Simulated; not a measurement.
Ta (bcc (W type)): measured values beside static-lattice DFT from the program (plane waves, PAW), each functional on its own relaxed cell.

Basis and source of the measured values:
- a, V: static lattice; 0 K; static lattice: zero-point anharmonic expansion removed; as given in Daniel Mejia-Rodriguez, S. B. Trickey, Physical review. B. (2018), arXiv:1807.09216

```csv
quantity,measured,LDA,PBE,PBE+D3(BJ),PBEsol,r²SCAN,r²SCAN+D4
a (Å),3.299,3.253,3.319,[?],3.281,3.305,3.301
V (Å³/atom),17.95,17.21,18.28,[?],17.67,18.05,17.98
```

Task: Complete the blanks.

Result: 
- a (Å), PBE+D3(BJ): 3.286
- V (Å³/atom), PBE+D3(BJ): 17.74

Errors where the measurement is reduced to the static lattice: a: LDA -1.4 %, PBE 0.6 %, PBE+D3(BJ) -0.4 %, PBEsol -0.5 %, r²SCAN 0.2 %, r²SCAN+D4 0.1 %; V: LDA -4.1 %, PBE 1.8 %, PBE+D3(BJ) -1.2 %, PBEsol -1.6 %, r²SCAN 0.6 %, r²SCAN+D4 0.2 %.

All cells were relaxed under the symmetry of their starts (and spin orders); stability against distortions was not tested throughout. Rows with no word on spin ran without spin polarisation. Scalar-relativistic: spin–orbit coupling is off unless named, which matters more the heavier the elements.

Potentials: the earlier of the program's two PAW sets. The files were generated under PBE; for other functionals the program regenerates the frozen cores, and for LDA and PBEsol the local potential too.

The program is a plane-wave DFT code.
